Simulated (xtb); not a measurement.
xtb input (GFN2-xTB):

```bash
xtb mol.xyz --gfn 2 --ohess tight --chrg 1 --uhf 0
```
mol.xyz:
```
8

C     -0.10820934    -1.47564108     0.02219593
C      0.59191061    -0.35498588    -0.02360273
C      0.02266958     0.94903776     0.03806366
H     -1.21328573    -1.42928862    -0.00328229
H      0.36741653    -2.43734355    -0.03649972
H      1.71348976    -0.40417469    -0.02830604
N     -0.42303929     2.02321123    -0.00430071
H     -0.85018419     2.96095558     0.02379901
```

Output:

```
           -------------------------------------------------
          |                Calculation Setup                |
           -------------------------------------------------

           -------------------------------------------------
          |                 G F N 2 - x T B                 |
           -------------------------------------------------

        Reference                      10.1021/acs.jctc.8b01176
      * Hamiltonian:
        H0-scaling (s, p, d)           1.850000    2.230000    2.230000
        zeta-weighting                 0.500000
      * Dispersion:
        s8                             2.700000
        a1                             0.520000
        a2                             5.000000
        s9                             5.000000
      * Repulsion:
        kExp                           1.500000    1.000000
        rExp                           1.000000
      * Coulomb:
        alpha                          2.000000
        third order                    shell-resolved
        anisotropic                    true
        a3                             3.000000
        a5                             4.000000
        cn-shift                       1.200000
        cn-exp                         4.000000
        max-rad                        5.000000

          ...................................................
          :                      SETUP                      :
          :.................................................:
          :  # basis functions                  20          :
          :  # atomic orbitals                  20          :
          :  # shells                           12          :
          :  # electrons                        20          :
          :  max. iterations                   250          :
          :  Hamiltonian                  GFN2-xTB          :
          :  restarted?                      false          :
          :  GBSA solvation                  false          :
          :  PC potential                    false          :
          :  electronic temp.          300.0000000     K    :
          :  accuracy                    1.0000000          :
          :  -> integral cutoff          0.2500000E+02      :
          :  -> integral neglect         0.1000000E-07      :
          :  -> SCF convergence          0.1000000E-05 Eh   :
          :  -> wf. convergence          0.1000000E-03 e    :
          :  Broyden damping             0.4000000          :
          :  net charge                          1          :
          :  unpaired electrons                  0          :
          ...................................................

 iter      E             dE          RMSdq      gap      omega  full diag
   1    -10.9186402 -0.109186E+02  0.810E+00    4.45       0.0  T
   2    -10.9855642 -0.669240E-01  0.622E+00    3.94       1.0  T
   3    -11.0688234 -0.832591E-01  0.336E+00    3.88       1.0  T
   4    -11.0725157 -0.369232E-02  0.503E-01    3.69       1.0  T
   5    -11.0733211 -0.805385E-03  0.337E-01    3.67       1.0  T
   6    -11.0738836 -0.562519E-03  0.110E-01    3.73       1.0  T
[...]

 * 7 selected distances

     #   Z          #   Z                                           value/Å
     1   6 C        2   6 C                                       1.3408371
     2   6 C        3   6 C                                       1.3745170 (max)
     1   6 C        4   1 H                                       1.0797069
     1   6 C        5   1 H                                       1.0792215
     2   6 C        6   1 H                                       1.0879472
     3   6 C        7   7 N                                       1.1515554
     7   7 N        8   1 H                                       1.0019794 (min)

 * 4 distinct bonds (by element types)

   Z      Z             #   av. dist./Å        max./Å        min./Å
   1 H    6 C           3     1.0822919     1.0879472     1.0792215
   6 C    6 C           2     1.3576771     1.3745170     1.3408371
   1 H    7 N           1     1.0019794     1.0019794     1.0019794
Molecule has the following symmetry elements: (sigma)
It seems to be the Cs point group
   6 C    7 N           1     1.1515554     1.1515554     1.1515554

           -------------------------------------------------
          |               Frequency Printout                |
           -------------------------------------------------
 projected vibrational frequencies (cm⁻¹)
eigval :       -0.00    -0.00    -0.00    -0.00     0.00     0.00
eigval :      185.35   279.65   410.96   475.48   587.37   669.31
eigval :      898.15   921.16   971.99  1052.91  1205.39  1355.36
eigval :     1600.75  2333.11  2996.13  3087.37  3122.45  3504.36
 reduced masses (amu)
   1: 11.33   2: 10.34   3: 11.43   4:  9.52   5: 11.23   6:  9.54   7:  9.98   8:  9.29
   9:  2.28  10:  7.61  11:  5.57  12:  7.38  13:  2.58  14:  6.29  15:  3.11  16:  6.29
  17:  4.81  18:  2.47  19: 11.28  20: 11.95  21:  1.81  22:  1.55  23:  2.14  24:  2.40
 IR intensities (km·mol⁻¹)
   1:  9.57   2:  6.53   3: 14.44   4:  8.61   5: 13.74   6:  3.08   7:  2.22   8:  2.64
   9:188.10  10:109.50  11: 61.01  12:  0.34  13: 15.98  14: 16.92  15: 55.19  16:  2.28
  17:  9.14  18: 46.59  19: 88.38  20:326.17  21: 38.60  22: 25.11  23: 18.92  24:775.08
 Raman intensities (Ä⁴*amu⁻¹)
   1:  0.00   2:  0.00   3:  0.00   4:  0.00   5:  0.00   6:  0.00   7:  0.00   8:  0.00
   9:  0.00  10:  0.00  11:  0.00  12:  0.00  13:  0.00  14:  0.00  15:  0.00  16:  0.00
  17:  0.00  18:  0.00  19:  0.00  20:  0.00  21:  0.00  22:  0.00  23:  0.00  24:  0.00
 output can be read by thermo (or use thermo option).
 writing <g98.out> molden fake output.
 recommended (thermochemical) frequency scaling factor: 1.0
           -------------------------------------------------
          |             Thermodynamic Functions             |
           -------------------------------------------------

cs  symmetry found (for desy threshold:  0.10E+00) used in thermo

          ...................................................
          :                      SETUP                      :
          :.................................................:
          :  # frequencies                          18      :
          :  # imaginary freq.                       0      :
          :  linear?                             false      :
          :  only rotor calc.                    false      :
          :  symmetry                               cs      :
          :  rotational number                       1      :
          :  scaling factor                  1.0000000      :
          :  rotor cutoff                   50.0000000 cm⁻¹ :
          :  imag. cutoff                  -20.0000000 cm⁻¹ :
          :.................................................:

    mode    ω/cm⁻¹     T·S(HO)/kcal·mol⁻¹    T·S(FR)/kcal·mol⁻¹   T·S(vib)
   ------------------------------------------------------------------------
       1    185.35    -0.67795 ( 99.47%)    -0.66807 (  0.53%)    -0.67790
       2    279.65    -0.45791 ( 99.90%)    -0.54634 (  0.10%)    -0.45800
   ------------------------------------------------------------------------

   temp. (K)  partition function   enthalpy   heat capacity  entropy
                                   cal/mol     cal/K/mol   cal/K/mol   J/K/mol
 298.15  VIB   3.41                 1298.111     10.351      6.792
         ROT  0.268E+05              888.752      2.981     23.240
         INT  0.912E+05             2186.863     13.332     30.032
         TR   0.385E+27             1481.254      4.968     37.868
         TOT                        3668.1174    18.3004    67.9000   284.0936

       T/K    H(0)-H(T)+PV         H(T)/Eh          T*S/Eh         G(T)/Eh
   ------------------------------------------------------------------------
    298.15    0.584552E-02    0.642970E-01    0.322615E-01    0.320356E-01
   ------------------------------------------------------------------------

         :::::::::::::::::::::::::::::::::::::::::::::::::::::
         ::                  THERMODYNAMIC                  ::
         :::::::::::::::::::::::::::::::::::::::::::::::::::::
         :: total free energy         -10.816737851940 Eh   ::
Note: The following floating-point exceptions are signalling: IEEE_UNDERFLOW_FLAG IEEE_DENORMAL
normal termination of xtb
         ::.................................................::
         :: total energy              -10.848773408663 Eh   ::
         :: zero point energy           0.058451521552 Eh   ::
         :: G(RRHO) w/o ZPVE           -0.026415964829 Eh   ::
         :: G(RRHO) contrib.            0.032035556723 Eh   ::
         :::::::::::::::::::::::::::::::::::::::::::::::::::::

optimized geometry written to: xtbopt.xyz

           -------------------------------------------------
          | TOTAL ENERGY              -10.848773408663 Eh   |
          | TOTAL ENTHALPY            -10.784476369996 Eh   |
          | TOTAL FREE ENERGY         -10.816737851940 Eh   |
          | GRADIENT NORM               0.000198100448 Eh/α |
          | HOMO-LUMO GAP               3.815707670519 eV   |
           -------------------------------------------------

------------------------------------------------------------------------
------------------------------------------------------------------------
 total:
 SCF:
 ANC optimizer:
 analytical hessian:
```

It need not be the lowest isomer of its formula.
